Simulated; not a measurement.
**AlH4+ (singlet): trial inputs and their diagnosis at distance H2–H3 = 1.396 Å**

4 inputs are run for AlH4+ (singlet) as typed; the log has to tell whether the result can be used and what must change.

Program: an electronic-structure code, Gaussian basis. Level of theory: the settings change from run to run. These are calculated values, not measurements.

**1. The geometry**

The geometry derives from a PBE0/def2-TZVP stationary point (not a proven minimum). One bond is set to the value named and the two fragments are kept rigid.

5 atoms, charge 1, spin multiplicity 1.

Atoms are counted from 1 here; the program's logs count them from 0.

Bond lengths: Al1–H4 1.552 Å, Al1–H5 1.552 Å. Angles: H4–Al1–H5 164.0°.

**2. Input 1**

File in.yaml:

```yaml
crystal:
  periodic: [false, false, false]
  atoms:
    - {symbol: Al, position_ang: [0.000000, -0.020359, -0.118619]}
    - {symbol: H, position_ang: [0.000001, -0.405152, 1.922431]}
    - {symbol: H, position_ang: [-0.000001, 0.990848, 1.922431]}
    - {symbol: H, position_ang: [-0.000002, 1.516576, -0.334770]}
    - {symbol: H, position_ang: [0.000002, -1.557294, -0.334771]}
basis:
  gaussian: {orbitals: STO-3G}
total_charge: 1
magnetization: {spin_polarized: false}
correlation: {method: fic_mrcisd_q, electrons: valence}
```

Command:

```sh
dft run in.yaml --threads 1 --pin off --events-out ev --progress --plain --max-ram 2393MiB
```

Output:

```text
Error: this correlation method needs an active space: name one as the reference
```

Run time: 0.03 s. Hardware: 1 thread of Arm Neoverse V1, shared host.

Diagnosis: The run was refused. This method needs an active space and has none. Fix: add an active_space block. 

**3. Input 2**

File in.yaml:

```yaml
crystal:
  periodic: [false, false, false]
  atoms:
    - {symbol: Al, position_ang: [0.000000, -0.020359, -0.118619]}
    - {symbol: H, position_ang: [0.000001, -0.405152, 1.922431]}
    - {symbol: H, position_ang: [-0.000001, 0.990848, 1.922431]}
    - {symbol: H, position_ang: [-0.000002, 1.516576, -0.334770]}
    - {symbol: H, position_ang: [0.000002, -1.557294, -0.334771]}
basis:
  gaussian: {orbitals: 6-31G}
total_charge: 1
correlation: {active_space: {ras: {orbitals: [8, 0, 13], electrons: 36, max_holes: 2, max_particles: 2}, fixed_orbitals: true}}
scf: {omitted_lower_state_checks: [cluster_reference]}
output: {forces: true}
```

Launched as before.

Output:

```text
Functional definition: HF
  name "HF"
  cite "Fock, Z. Phys. 61, 126 (1930) doi:10.1007/BF01340294"
  parent pbe
  exchange = exact_x
  correlation = 0
these checks for a lower state are left out or cut short: cluster_reference
267 factors; integrals over basis functions are off by at most 6.1e-4 eV
mean field evaluation 1: about -6633.1467 eV, gradient 6.7e0 eV
mean field evaluation 2: about -6633.1473 eV, gradient 6.7e0 eV
mean field evaluation 4: about -6633.4408 eV, gradient 1.6e-1 eV
mean field evaluation 8: about -6633.4407 eV, gradient 2.9e-4 eV
mean field -6633.44068405 eV, -243.7744488313 hartree, gradient 1.3e-6 eV, S^2 0.000000; 0 other end points of the search recorded, 0 dependent functions left out
reference -6633.44068405 eV, -243.7744488313 hartree; 8, 8 occupied and 13, 13 virtual orbitals, 267 factors
Error: 36 electrons in 21 orbitals form no window around the highest filled level of the reference
```

Wall time 0.12 s (1 thread of Arm Neoverse V1, shared host).

Diagnosis: The run stopped with an error. The electron count of the restricted space is wrong. Fix: count the correlated electrons again.

**4. Input 3**

File in.yaml:

```yaml
crystal:
  periodic: [false, false, false]
  atoms:
    - {symbol: Al, position_ang: [0.000000, -0.020359, -0.118619]}
    - {symbol: H, position_ang: [0.000001, -0.405152, 1.922431]}
    - {symbol: H, position_ang: [-0.000001, 0.990848, 1.922431]}
    - {symbol: H, position_ang: [-0.000002, 1.516576, -0.334770]}
    - {symbol: H, position_ang: [0.000002, -1.557294, -0.334771]}
basis:
  gaussian: {orbitals: cc-pVDZ}
total_charge: 1
correlation: {method: sc_nevpt2, electrons: outside_noble_gas, active_space: {window: {electrons: 2, orbitals: 2}, states: [{multiplicity: 1, weights: [1, 1]}], root: 5}}
scf: {omitted_lower_state_checks: [cluster_reference]}
```

Same command.

Output:

```text
Error: the active space averages no state 5, counted from zero
```

Run time: 0.03 s. Hardware: 1 thread of Arm Neoverse V1, shared host.

What is wrong: The run was refused. The root asked for lies beyond the states averaged. To mend it, average more states or name a lower root. 

**5. Input 4**

File in.yaml:

```yaml
crystal:
  periodic: [false, false, false]
  atoms:
    - {symbol: Al, position_ang: [0.000000, -0.020359, -0.118619]}
    - {symbol: H, position_ang: [0.000001, -0.405152, 1.922431]}
    - {symbol: H, position_ang: [-0.000001, 0.990848, 1.922431]}
    - {symbol: H, position_ang: [-0.000002, 1.516576, -0.334770]}
    - {symbol: H, position_ang: [0.000002, -1.557294, -0.334771]}
basis:
  gaussian: {orbitals: cc-pVDZ}
total_charge: 1
magnetization: {spin_polarized: false}
correlation: {method: fic_mrcisd_q, electrons: outside_noble_gas}
```

The command is unchanged.

Output:

```text
Error: this correlation method needs an active space: name one as the reference
```

Wall time 0.03 s (1 thread of Arm Neoverse V1, shared host).

Diagnosis: The run was refused. This method needs an active space and has none. Fix: add an active_space block.

**6. How the runs ended**

```csv
input,level,ended,cause,time
1,'fic_mrcisd_q'/STO-3G,refused,this method needs an active space and has none,0.03 s
2,CISD/6-31G,stopped by an error,the electron count of the restricted space is wrong,0.12 s
3,"NEVPT2(2,2)/cc-pVDZ",refused,the root asked for lies beyond the states averaged,0.03 s
4,'fic_mrcisd_q'/cc-pVDZ,refused,this method needs an active space and has none,0.03 s
```

3 refused, 1 stopped by an error.
